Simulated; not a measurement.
# Si₂F+ (quintet): one geometry, many settings

What do other methods and options give for Si₂F+ (quintet) at this geometry, and how long do they take?

Program: an electronic-structure code, Gaussian basis. Level of theory: the settings change from run to run. These are calculated values, not measurements.

31 further runs of the same task are left out: 10 for a known fault of the program, 10 that didn't finish, 11 set aside as unsound or not needed.

## 1. The system

The geometry is a PBE0/def2-TZVP stationary point (not a proven minimum) of the parent state, kept for this charge and spin.

3 atoms, charge 1, spin multiplicity 5.

Atoms are counted from 1 here; the program's logs count them from 0.

Bond lengths: F1–Si2 1.608 Å, Si2–Si3 2.332 Å. Angles: F1–Si2–Si3 112.2°.

## 2. CCSD(T) on ROHF/cc-pVDZ

in.yaml reads:

```yaml
crystal:
  periodic: [false, false, false]
  atoms:
    - {symbol: F, position_ang: [0.000000, -0.606197, 1.621189]}
    - {symbol: Si, position_ang: [0.000000, 0.594494, 0.550881]}
    - {symbol: Si, position_ang: [0.000000, -0.184433, -1.647532]}
basis:
  gaussian: {orbitals: cc-pVDZ}
total_charge: 1
magnetization: {spin_polarized: false, initial_magnetization: 4}
correlation: {method: ccsd_t, electrons: valence, diis_vectors: 1}
output: {forces: true}
```

Run with:

```bash
> dft run in.yaml --threads 1 --pin off --events-out ev --progress --plain --max-ram 2393MiB
```

What it wrote, cut to the lines that bear on the results:

```text
Functional definition: HF
  name "HF"
  cite "Fock, Z. Phys. 61, 126 (1930) doi:10.1007/BF01340294"
  parent pbe
[...]
499 factors; integrals over basis functions are off by at most 8.0e-4 eV
[...]
mean field -18419.85921835 eV, -676.9173408454 hartree, gradient 2.8e-6 eV, S^2 6.000000; 5 other end points of the search recorded, 0 dependent functions left out
[...]
determinant -18419.85921835 eV, -676.9173408454 hartree, with singles and doubles -18428.22692371 eV, -677.2248483456 hartree
determinant -18418.38567271 eV, -676.8631890417 hartree, with singles and doubles -18426.45608274 eV, -677.1597711401 hartree
determinant -18416.79944304 eV, -676.8048961766 hartree, with singles and doubles -18425.35322227 eV, -677.1192417653 hartree
determinant -18416.72191122 eV, -676.8020469349 hartree, with singles and doubles -18425.41880538 eV, -677.1216519001 hartree
11 core orbitals not correlated: weight in the atoms' cores, before any rotation towards them, 1.000 or more for the frozen orbitals, at most 0.000 for the correlated occupied ones
reference -18419.85921835 eV, -676.9173408454 hartree; 9, 5 occupied and 30, 34 virtual orbitals, 499 factors
second order -7.74775995 eV of doubles, -0.03098054 eV of singles
cycle   1  -8.37038147 eV  change   -2.7e-3 eV  update   4.3e-3
[...]
cycle  32  -8.37373099 eV  change   -2.3e-7 eV  update   5.3e-7
perturbative correction -0.26316019 eV, -0.0096709586 hartree
[...]
Total energy: -18428.49610954 eV, -677.2347407422 hartree
Atom 0 at     0.000000    -0.606197     1.621189 Å, force     0.000000    -0.327658     0.590487 eV/Å
Atom 1 at     0.000000     0.594494     0.550881 Å, force     0.000000    -0.106495    -1.355833 eV/Å
Atom 2 at     0.000000    -0.184433    -1.647532 Å, force    -0.000000     0.434154     0.765346 eV/Å
Dipole moment:    -0.000000     0.409126    -0.577850 e Å
```

It took 15 s on 1 thread of AMD EPYC, shared host.

From the report: correlation -8.6369 eV; T1 0.035; largest double amplitude 0.11.

## 3. CASCI(4,6)/STO-3G

in.yaml: that of step 2 with these lines changed.

```diff
@@ -7,6 +7,5 @@
 basis:
-  gaussian: {orbitals: cc-pVDZ}
+  gaussian: {orbitals: STO-3G}
 total_charge: 1
 magnetization: {spin_polarized: false, initial_magnetization: 4}
-correlation: {method: ccsd_t, electrons: valence, diis_vectors: 1}
-output: {forces: true}
+correlation: {active_space: {window: {electrons: 4, orbitals: 6}, fixed_orbitals: true}}
```

Same command.

What it wrote, cut to the lines that bear on the results:

```text
Functional definition: HF
  name "HF"
  cite "Fock, Z. Phys. 61, 126 (1930) doi:10.1007/BF01340294"
  parent pbe
[...]
259 factors; integrals over basis functions are off by at most 1.6e-5 eV
[...]
mean field -18201.74009307 eV, -668.9016108379 hartree, gradient 2.4e-6 eV, S^2 6.000000; 10 other end points of the search recorded, 0 dependent functions left out
reference -18201.74009307 eV, -668.9016108379 hartree; 20, 16 occupied and 3, 7 virtual orbitals, 259 factors
state -18201.86669896 eV, -668.9062635182 hartree
Total energy: -18201.86669896 eV, -668.9062635182 hartree
```

Run time: 2.5 s. Hardware: 1 thread of AMD EPYC, shared host.

From the report: 8 determinants; active occupations 1.00, 1.00, 0.99, 0.99, 0.01, 0.01.

## 4. NEVPT4(SD)(6,8)/6-31G

in.yaml reads:

```yaml
crystal:
  periodic: [false, false, false]
  atoms:
    - {symbol: F, position_ang: [0.000000, -0.606197, 1.621189]}
    - {symbol: Si, position_ang: [0.000000, 0.594494, 0.550881]}
    - {symbol: Si, position_ang: [0.000000, -0.184433, -1.647532]}
basis:
  gaussian: {orbitals: 6-31G, point_charges: [{charge: -0.50, position_ang: [3.004, 0.344, -0.458]}]}
total_charge: 1
magnetization: {spin_polarized: false, initial_magnetization: 4}
correlation: {method: fic_nevpt4_sd, electrons: outside_noble_gas, active_space: {window: {electrons: 6, orbitals: 8}, states: [{multiplicity: 5, weights: [1, 1]}], root: 1}}
```

Same command.

What it wrote, cut to the lines that bear on the results:

```text
Functional definition: HF
  name "HF"
  cite "Fock, Z. Phys. 61, 126 (1930) doi:10.1007/BF01340294"
  parent pbe
[...]
670 factors; integrals over basis functions are off by at most 4.4e-8 eV
[...]
mean field -18419.25621864 eV, -676.8951810148 hartree, gradient 9.7e-6 eV, S^2 6.000000; 3 other end points of the search recorded, 0 dependent functions left out
reference -18419.25621864 eV, -676.8951810148 hartree; 20, 16 occupied and 15, 19 virtual orbitals, 670 factors
state -18420.22792536 eV, -676.9308905779 hartree
state -18418.26672287 eV, -676.8588177157 hartree
state -18420.22792536 eV, -676.9308905779 hartree; corrected -18424.42045454 eV, -677.0849631837 hartree
state -18418.26672287 eV, -676.8588177157 hartree; corrected -18422.41913780 eV, -677.0114161498 hartree
Total energy: -18422.41913780 eV, -677.0114161498 hartree
```

It took 8 s on 1 thread of AMD EPYC, shared host; peak memory 0.28 GiB.

From the report: 448 determinants; active occupations (of the averaged states) 1.94, 1.03, 0.99, 0.98, 0.52, 0.51, 0.03, 0.01.

## 5. CCSD(T) on UHF/cc-pVDZ

in.yaml reads:

```yaml
crystal:
  periodic: [false, false, false]
  atoms:
    - {symbol: F, position_ang: [0.000000, -0.606197, 1.621189]}
    - {symbol: Si, position_ang: [0.000000, 0.594494, 0.550881]}
    - {symbol: Si, position_ang: [0.000000, -0.184433, -1.647532]}
basis:
  gaussian: {orbitals: cc-pVDZ, fitting: {mean_field: def2-universal-jkfit}}
total_charge: 1
magnetization: {spin_polarized: true, initial_magnetization: 4}
correlation: {method: ccsd_t, electrons: valence}
scf: {lower_state_search: full}
```

The command is unchanged.

What it wrote, cut to the lines that bear on the results:

```text
Functional definition: HF
  name "HF"
  cite "Fock, Z. Phys. 61, 126 (1930) doi:10.1007/BF01340294"
  parent pbe
[...]
333 factors; integrals over basis functions are off by at most 1.8e-1 eV
[...]
mean field -18419.91131623 eV, -676.9192554070 hartree, gradient 1.1e-6 eV, S^2 6.006976; 11 other end points of the search recorded, 0 dependent functions left out
determinant -18419.91131623 eV, -676.9192554070 hartree, with singles and doubles -18428.22307732 eV, -677.2247069934 hartree
determinant -18418.51729277 eV, -676.8680259898 hartree, with singles and doubles -18426.46209917 eV, -677.1599922400 hartree
determinant -18417.36429558 eV, -676.8256541247 hartree, with singles and doubles -18425.34935875 eV, -677.1190997836 hartree
determinant -18416.77566952 eV, -676.8040225161 hartree, with singles and doubles -18425.41772495 eV, -677.1216121953 hartree
11 core orbitals not correlated: weight in the atoms' cores, before any rotation towards them, 1.000 or more for the frozen orbitals, at most 0.000 for the correlated occupied ones
reference -18419.91131623 eV, -676.9192554070 hartree; 9, 5 occupied and 30, 34 virtual orbitals, 333 factors
second order -7.70033149 eV of doubles, -0.00000000 eV of singles
cycle   1  -8.31533623 eV  change   -3.6e-3 eV  update   4.9e-3
[...]
cycle   9  -8.32011946 eV  change    6.0e-6 eV  update   7.9e-6
perturbative correction -0.26299424 eV, -0.0096648600 hartree
Total energy: -18428.49442993 eV, -677.2346790177 hartree
```

Run time: 13 s. Hardware: 1 thread of AMD EPYC, shared host.

From the report: ⟨S²⟩ of the determinant 6.007 (pure quintet: 6.00); correlation -8.5831 eV; T1 0.038; largest double amplitude 0.11.

## 6. CCSD on UHF/6-31G*

in.yaml reads:

```yaml
crystal:
  periodic: [false, false, false]
  atoms:
    - {symbol: F, position_ang: [0.000000, -0.606197, 1.621189]}
    - {symbol: Si, position_ang: [0.000000, 0.594494, 0.550881]}
    - {symbol: Si, position_ang: [0.000000, -0.184433, -1.647532]}
basis:
  gaussian: {orbitals: "6-31G*"}
total_charge: 1
magnetization: {spin_polarized: true, initial_magnetization: 4}
correlation: {method: ccsd, electrons: outside_noble_gas, diis_vectors: 1}
output: {forces: true}
```

Launched as before.

What it wrote, cut to the lines that bear on the results:

```text
Functional definition: HF
  name "HF"
  cite "Fock, Z. Phys. 61, 126 (1930) doi:10.1007/BF01340294"
  parent pbe
[...]
457 factors; integrals over basis functions are off by at most 8.3e-4 eV
[...]
mean field -18419.08430191 eV, -676.8888631913 hartree, gradient 3.9e-6 eV, S^2 6.007439; 6 other end points of the search recorded, 0 dependent functions left out
determinant -18419.08430191 eV, -676.8888631913 hartree, with singles and doubles -18426.73951862 eV, -677.1701872167 hartree
determinant -18417.66451931 eV, -676.8366871433 hartree, with singles and doubles -18424.99775381 eV, -677.1061785406 hartree
determinant -18416.56139426 eV, -676.7961480454 hartree, with singles and doubles -18423.89124180 eV, -677.0655149743 hartree
determinant -18415.97767198 eV, -676.7746966474 hartree, with singles and doubles -18423.99977733 eV, -677.0695035812 hartree
11 core orbitals not correlated: weight in the atoms' cores, before any rotation towards them, 1.000 or more for the frozen orbitals, at most 0.000 for the correlated occupied ones
reference -18419.08430191 eV, -676.8888631913 hartree; 9, 5 occupied and 33, 37 virtual orbitals, 457 factors
second order -7.08748334 eV of doubles, -0.00000000 eV of singles
cycle   1  -7.65901771 eV  change   -3.8e-3 eV  update   4.9e-3
[...]
cycle  31  -7.66411314 eV  change   -8.0e-7 eV  update   7.4e-7
[...]
Total energy: -18426.74841505 eV, -677.1705141543 hartree
Atom 0 at     0.000000    -0.606197     1.621189 Å, force    -0.000000     0.903114    -0.489290 eV/Å
Atom 1 at     0.000000     0.594494     0.550881 Å, force     0.000000    -1.491102    -0.683499 eV/Å
Atom 2 at     0.000000    -0.184433    -1.647532 Å, force    -0.000000     0.587988     1.172789 eV/Å
Dipole moment:    -0.000000     0.451255    -0.535379 e Å
```

Wall time 17 s (1 thread of AMD EPYC, shared host).

From the report: ⟨S²⟩ of the determinant 6.007 (pure quintet: 6.00); correlation -7.6641 eV; T1 0.040; largest double amplitude 0.11.

## 7. All runs side by side

Where basis and cores are those of an earlier UCCSDT(Q)/cc-pVDZ run (-18428.5734 eV), and the state is the same kind, the miss against it is given.

| level | correlated | functions | energy (eV) | from UCCSDT(Q) (meV) | time |
| --- | --- | --- | --- | --- | --- |
| CCSD(T) on ROHF/cc-pVDZ | valence | 50 | -18428.4961 | 77.3 | 15 s |
| CASCI(4,6)/STO-3G |  | 23 | -18201.8667 |  | 2.5 s |
| NEVPT4(SD)(6,8)/6-31G (excited root 1 of an average, beside a point charge) | outside noble gas | 35 | -18422.4191 |  | 8 s |
| CCSD(T) on UHF/cc-pVDZ | valence | 50 | -18428.4944 | 79.0 | 13 s |
| CCSD on UHF/6-31G* | outside noble gas | 53 | -18426.7484 |  | 17 s |

## 8. Summary of results

| quantity | value |
| --- | --- |
| runs | 5 |
| quickest | CASCI(4,6)/STO-3G, 2.5 s |
| slowest | CCSD on UHF/6-31G*, 17 s |

What this shows: Total energies in different bases, with other cores or another treatment of relativity can't be set against each other. CCSD on UHF/6-31G* took 7 times as long as CASCI(4,6)/STO-3G; the jobs differ in more than the method. Among the correlated runs with a miss given, it spans +77 to +79 meV.
